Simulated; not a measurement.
**CH₄ (singlet): wave-function methods side by side at distance C1–H3 = 1.468 Å, 6-31G**

Aim: climb from Hartree-Fock through coupled cluster and multireference methods for CH₄ (singlet) at one geometry and basis, and see what each rung misses.

Computed with an electronic-structure code, Gaussian basis. Level: 6-31G, core rule «outside noble gas», up to 1 orbitals frozen.

Plan: UHF; CCSD(T) on RHF; BCCD(T) on RHF; CISD; CCSDT(Q) on RHF; CISDTQ; CCSDTQ on RHF; CASSCF and MRCISD+Q, 2 electrons in 2 orbitals; CASSCF and NEVPT2, 2 electrons in 2 orbitals; CASSCF and MRCISD+Q, 8 electrons in 8 orbitals; CASSCF and MRCISD+Q(relaxed), 8 electrons in 8 orbitals; CASSCF and NEVPT2, 8 electrons in 8 orbitals; Full CI.

18 further runs of the same task are left out: 13 that didn't finish, 5 set aside as unsound or not needed.

### Step 1. The system

The geometry derives from a PBE0/def2-TZVP stationary point (not a proven minimum). One bond is set to the value named and the two fragments are kept rigid.

5 atoms, charge 0, spin multiplicity 1.

Atoms are counted from 1 here; the program's logs count them from 0.

Bond lengths: C1–H2 1.090 Å, C1–H4 1.090 Å, C1–H5 1.090 Å. Angles: H2–C1–H4 109.5°, H2–C1–H5 109.5°, H4–C1–H5 109.5°.

In the tables R marks a restricted determinant and U an unrestricted one; 'valence' is the active space of 8 electrons in 8 orbitals; 'pair' is the active space of 2 electrons in 2 orbitals; energies count from the table's Hartree-Fock row.

### Step 2. UHF

File in.yaml:

```yaml
crystal:
  periodic: [false, false, false]
  atoms:
    - {symbol: C, position_ang: [0.013780, 0.013674, -0.013723]}
    - {symbol: H, position_ang: [0.641817, 0.643685, 0.615499]}
    - {symbol: H, position_ang: [-0.837125, -0.830698, 0.833638]}
    - {symbol: H, position_ang: [-0.612814, 0.641839, -0.646220]}
    - {symbol: H, position_ang: [0.643918, -0.617770, -0.639397]}
basis:
  gaussian: {orbitals: 6-31G}
magnetization: {spin_polarized: true, initial_magnetization: 0}
hamiltonian: {xc: hf}
output: {orbitals: {seedname: orbitals}}
```

Run with:

```bash
$ dft run in.yaml --threads 1 --pin off --events-out ev --progress --plain --max-ram 2393MiB
```

Output:

```text
Functional definition: HF
  name "HF"
  cite "Fock, Z. Phys. 61, 126 (1930) doi:10.1007/BF01340294"
  parent pbe
  exchange = exact_x
  correlation = 0
255 factors; integrals over basis functions are off by at most 2.5e-4 eV
mean field evaluation 1: about -1091.3192 eV, gradient 1.0e1 eV
mean field evaluation 2: about -1091.3137 eV, gradient 1.0e1 eV
mean field evaluation 4: about -1091.9235 eV, gradient 8.3e-1 eV
mean field evaluation 8: about -1091.9293 eV, gradient 5.1e-6 eV
mean field -1091.92927616 eV, -40.1276607626 hartree, gradient 6.1e-6 eV, S^2 0.000000; 0 other end points of the search recorded, 0 dependent functions left out
reference -1091.92927616 eV, -40.1276607626 hartree; 5, 5 occupied and 12, 12 virtual orbitals, 255 factors
Total energy: -1091.92927616 eV, -40.1276607626 hartree
```

Run time: 0.09 s. Hardware: 1 thread of Arm Neoverse V1, shared host.

From the report: ⟨S²⟩ of the determinant 0.000 (pure singlet: 0.00).

The unrestricted search falls back on the restricted solution.

### Step 3. CCSD(T) on RHF

in.yaml: that of step 2 with these lines changed.

```diff
@@ -10,4 +10,4 @@
   gaussian: {orbitals: 6-31G}
-magnetization: {spin_polarized: true, initial_magnetization: 0}
-hamiltonian: {xc: hf}
-output: {orbitals: {seedname: orbitals}}
+magnetization: {spin_polarized: false}
+correlation: {method: ccsd_t, electrons: outside_noble_gas}
+output: {forces: true}
```

The command is unchanged.

Output, cut to the lines that bear on the results:

```text
Functional definition: HF
  name "HF"
  cite "Fock, Z. Phys. 61, 126 (1930) doi:10.1007/BF01340294"
  parent pbe
[...]
255 factors; integrals over basis functions are off by at most 2.5e-4 eV
[...]
mean field -1091.92927616 eV, -40.1276607626 hartree, gradient 4.8e-6 eV, S^2 0.000000; 1 other end points of the search recorded, 0 dependent functions left out
1 core orbitals not correlated: weight in the atoms' cores, before any rotation towards them, 1.000 or more for the frozen orbitals, at most 0.000 for the correlated occupied ones
reference -1091.92927616 eV, -40.1276607626 hartree; 4, 4 occupied and 12, 12 virtual orbitals, 255 factors
second order -2.85352562 eV of doubles, -0.00000000 eV of singles
cycle   1  -3.24590055 eV  change   -3.9e-1 eV  update   5.2e-2
[...]
cycle   8  -3.47666613 eV  change    3.9e-7 eV  update   1.7e-6
perturbative correction -0.05999747 eV, -0.0022048663 hartree
[...]
Total energy: -1095.46593976 eV, -40.2576307526 hartree
Atom 0 at     0.013780     0.013674    -0.013723 Å, force    -2.100356    -2.084214     2.091607 eV/Å
Atom 1 at     0.641817     0.643685     0.615499 Å, force     0.031340     0.034084     0.520048 eV/Å
Atom 2 at    -0.837125    -0.830698     0.833638 Å, force     2.556659     2.537029    -2.546009 eV/Å
Atom 3 at    -0.612814     0.641839    -0.646220 Å, force    -0.519913     0.033273    -0.034319 eV/Å
Atom 4 at     0.643918    -0.617770    -0.639397 Å, force     0.032270    -0.520173    -0.031328 eV/Å
Dipole moment:     0.047725     0.047358    -0.047526 e Å
```

Run time: 0.21 s. Hardware: 1 thread of Arm Neoverse V1, shared host.

From the report: correlation -3.5367 eV; T1 0.008; largest double amplitude 0.11.

### Step 4. BCCD(T) on RHF

in.yaml: that of step 3 with these lines changed.

```diff
@@ -11,3 +11,2 @@
 magnetization: {spin_polarized: false}
-correlation: {method: ccsd_t, electrons: outside_noble_gas}
-output: {forces: true}
+correlation: {method: bccd_t, electrons: outside_noble_gas}
```

Launched as before.

Output, cut to the lines that bear on the results:

```text
Functional definition: HF
  name "HF"
  cite "Fock, Z. Phys. 61, 126 (1930) doi:10.1007/BF01340294"
  parent pbe
[...]
255 factors; integrals over basis functions are off by at most 2.5e-4 eV
[...]
mean field -1091.92927616 eV, -40.1276607626 hartree, gradient 4.8e-6 eV, S^2 0.000000; 1 other end points of the search recorded, 0 dependent functions left out
1 core orbitals not correlated: weight in the atoms' cores, before any rotation towards them, 1.000 or more for the frozen orbitals, at most 0.000 for the correlated occupied ones
reference -1091.92927616 eV, -40.1276607626 hartree; 4, 4 occupied and 12, 12 virtual orbitals, 255 factors
second order -2.85352562 eV of doubles, -0.00000000 eV of singles
cycle   1  -3.24833602 eV  change   -3.9e-1 eV  update   5.2e-2
[...]
cycle   8  -3.47300876 eV  change   -2.7e-6 eV  update   3.8e-6
perturbative correction -0.06360062 eV, -0.0023372797 hartree
Total energy: -1095.46588554 eV, -40.2576287601 hartree
```

Wall time 0.21 s (1 thread of Arm Neoverse V1, shared host).

From the report: correlation -3.5366 eV; largest double amplitude 0.11.

### Step 5. CISD

in.yaml: that of step 4 with these lines changed.

```diff
@@ -10,3 +10,2 @@
   gaussian: {orbitals: 6-31G}
-magnetization: {spin_polarized: false}
-correlation: {method: bccd_t, electrons: outside_noble_gas}
+correlation: {active_space: {ras: {orbitals: [4, 0, 12], electrons: 8, max_holes: 2, max_particles: 2}, fixed_orbitals: true}}
```

Launched as before.

Output:

```text
Functional definition: HF
  name "HF"
  cite "Fock, Z. Phys. 61, 126 (1930) doi:10.1007/BF01340294"
  parent pbe
  exchange = exact_x
  correlation = 0
255 factors; integrals over basis functions are off by at most 2.5e-4 eV
mean field evaluation 1: about -1091.3192 eV, gradient 1.4e1 eV
mean field evaluation 2: about -1091.3137 eV, gradient 1.4e1 eV
mean field evaluation 4: about -1091.9235 eV, gradient 1.2e0 eV
mean field evaluation 8: about -1091.9293 eV, gradient 3.9e-7 eV
mean field -1091.92927616 eV, -40.1276607626 hartree, gradient 4.8e-6 eV, S^2 0.000000; 0 other end points of the search recorded, 0 dependent functions left out
reference -1091.92927616 eV, -40.1276607626 hartree; 5, 5 occupied and 12, 12 virtual orbitals, 255 factors
state -1095.24177458 eV, -40.2493928343 hartree
Total energy: -1095.24177458 eV, -40.2493928343 hartree
```

Run time: 0.36 s. Hardware: 1 thread of Arm Neoverse V1, shared host.

From the report: 1,681 determinants.

### Step 6. CCSDT(Q) on RHF

in.yaml: that of step 5 with these lines changed.

```diff
@@ -10,2 +10,3 @@
   gaussian: {orbitals: 6-31G}
-correlation: {active_space: {ras: {orbitals: [4, 0, 12], electrons: 8, max_holes: 2, max_particles: 2}, fixed_orbitals: true}}
+magnetization: {spin_polarized: false}
+correlation: {method: ccsdt_q, electrons: outside_noble_gas}
```

The command is unchanged.

Output, cut to the lines that bear on the results:

```text
Functional definition: HF
  name "HF"
  cite "Fock, Z. Phys. 61, 126 (1930) doi:10.1007/BF01340294"
  parent pbe
[...]
395 factors; integrals over basis functions are off by at most 8.7e-8 eV
[...]
mean field -1091.92931873 eV, -40.1276623269 hartree, gradient 4.9e-6 eV, S^2 0.000000; 1 other end points of the search recorded, 0 dependent functions left out
1 core orbitals not correlated: weight in the atoms' cores, before any rotation towards them, 1.000 or more for the frozen orbitals, at most 0.000 for the correlated occupied ones
reference -1091.92931873 eV, -40.1276623269 hartree; 4, 4 occupied and 12, 12 virtual orbitals, 395 factors
second order -2.85358097 eV of doubles, -0.00000000 eV of singles
cycle   1  -3.24592125 eV  change   -3.9e-1 eV  update   5.5e-2
[...]
cycle  10  -3.54437945 eV  change   -8.0e-7 eV  update   3.2e-7
perturbative correction -0.00223160 eV, -0.0000820097 hartree
Total energy: -1095.47592977 eV, -40.2579978789 hartree
```

Wall time 0.48 s (1 thread of Arm Neoverse V1, shared host).

From the report: correlation -3.5466 eV; T1 0.007; largest double amplitude 0.12.

### Step 7. CISDTQ

in.yaml: that of step 6 with these lines changed.

```diff
@@ -10,3 +10,2 @@
   gaussian: {orbitals: 6-31G}
-magnetization: {spin_polarized: false}
-correlation: {method: ccsdt_q, electrons: outside_noble_gas}
+correlation: {active_space: {ras: {orbitals: [4, 0, 12], electrons: 8, max_holes: 4, max_particles: 4}, fixed_orbitals: true}}
```

Same command.

Output:

```text
Functional definition: HF
  name "HF"
  cite "Fock, Z. Phys. 61, 126 (1930) doi:10.1007/BF01340294"
  parent pbe
  exchange = exact_x
  correlation = 0
255 factors; integrals over basis functions are off by at most 2.5e-4 eV
mean field evaluation 1: about -1091.3192 eV, gradient 1.4e1 eV
mean field evaluation 2: about -1091.3137 eV, gradient 1.4e1 eV
mean field evaluation 4: about -1091.9235 eV, gradient 1.2e0 eV
mean field evaluation 8: about -1091.9293 eV, gradient 3.9e-7 eV
mean field -1091.92927616 eV, -40.1276607626 hartree, gradient 4.8e-6 eV, S^2 0.000000; 0 other end points of the search recorded, 0 dependent functions left out
reference -1091.92927616 eV, -40.1276607626 hartree; 5, 5 occupied and 12, 12 virtual orbitals, 255 factors
state -1095.46762006 eV, -40.2576925026 hartree
Total energy: -1095.46762006 eV, -40.2576925026 hartree
```

It took 0.72 s on 1 thread of Arm Neoverse V1, shared host.

From the report: 142,687 determinants.

### Step 8. CCSDTQ on RHF

in.yaml: that of step 7 with these lines changed.

```diff
@@ -10,2 +10,3 @@
   gaussian: {orbitals: 6-31G}
-correlation: {active_space: {ras: {orbitals: [4, 0, 12], electrons: 8, max_holes: 4, max_particles: 4}, fixed_orbitals: true}}
+magnetization: {spin_polarized: false}
+correlation: {method: ccsdtq, electrons: outside_noble_gas}
```

Same command.

Output, cut to the lines that bear on the results:

```text
Functional definition: HF
  name "HF"
  cite "Fock, Z. Phys. 61, 126 (1930) doi:10.1007/BF01340294"
  parent pbe
[...]
395 factors; integrals over basis functions are off by at most 8.7e-8 eV
[...]
mean field -1091.92931873 eV, -40.1276623269 hartree, gradient 4.9e-6 eV, S^2 0.000000; 1 other end points of the search recorded, 0 dependent functions left out
1 core orbitals not correlated: weight in the atoms' cores, before any rotation towards them, 1.000 or more for the frozen orbitals, at most 0.000 for the correlated occupied ones
reference -1091.92931873 eV, -40.1276623269 hartree; 4, 4 occupied and 12, 12 virtual orbitals, 395 factors
second order -2.85358097 eV of doubles, -0.00000000 eV of singles
cycle   1  -3.24592105 eV  change   -3.9e-1 eV  update   5.6e-2
[...]
cycle  10  -3.54637436 eV  change   -8.5e-7 eV  update   4.7e-7
Total energy: -1095.47569308 eV, -40.2579891807 hartree
```

It took 2.2 s on 1 thread of Arm Neoverse V1, shared host.

From the report: correlation -3.5464 eV; T1 0.007; largest double amplitude 0.12.

### Step 9. CASSCF and MRCISD+Q, 2 electrons in 2 orbitals

in.yaml: that of step 8 with these lines changed.

```diff
@@ -10,3 +10,2 @@
   gaussian: {orbitals: 6-31G}
-magnetization: {spin_polarized: false}
-correlation: {method: ccsdtq, electrons: outside_noble_gas}
+correlation: {method: fic_mrcisd_q, electrons: outside_noble_gas, active_space: {window: {electrons: 2, orbitals: 2}}}
```

The command is unchanged.

Output, cut to the lines that bear on the results:

```text
Functional definition: HF
  name "HF"
  cite "Fock, Z. Phys. 61, 126 (1930) doi:10.1007/BF01340294"
  parent pbe
[...]
255 factors; integrals over basis functions are off by at most 2.5e-4 eV
[...]
mean field -1091.92927616 eV, -40.1276607626 hartree, gradient 4.8e-6 eV, S^2 0.000000; 0 other end points of the search recorded, 0 dependent functions left out
reference -1091.92927616 eV, -40.1276607626 hartree; 5, 5 occupied and 12, 12 virtual orbitals, 255 factors
state -1092.68667775 eV, -40.1554947578 hartree
contracted CI cycle   1: correlation 0.00000000 eV, 0.0000000000 hartree, residual 1.32e1 eV
contracted CI cycle   2: correlation -2.54282501 eV, -0.0934470956 hartree, residual 2.46e0 eV
contracted CI cycle   3: correlation -2.64553183 eV, -0.0972215016 hartree, residual 6.14e-1 eV
contracted CI cycle   4: correlation -2.65236100 eV, -0.0974724690 hartree, residual 1.32e-1 eV
contracted CI cycle   5: correlation -2.65267293 eV, -0.0974839322 hartree, residual 2.95e-2 eV
contracted CI cycle   6: correlation -2.65268987 eV, -0.0974845545 hartree, residual 8.00e-3 eV
contracted CI cycle   7: correlation -2.65269094 eV, -0.0974845939 hartree, residual 1.96e-3 eV
contracted CI cycle   8: correlation -2.65269100 eV, -0.0974845962 hartree, residual 4.36e-4 eV
state -1092.68667775 eV, -40.1554947578 hartree; corrected -1095.46033835 eV, -40.2574249047 hartree
Total energy: -1095.46033835 eV, -40.2574249047 hartree
```

Wall time 0.24 s (1 thread of Arm Neoverse V1, shared host).

From the report: 4 determinants; active occupations 1.94, 0.06.

[end of part 1 of 2]
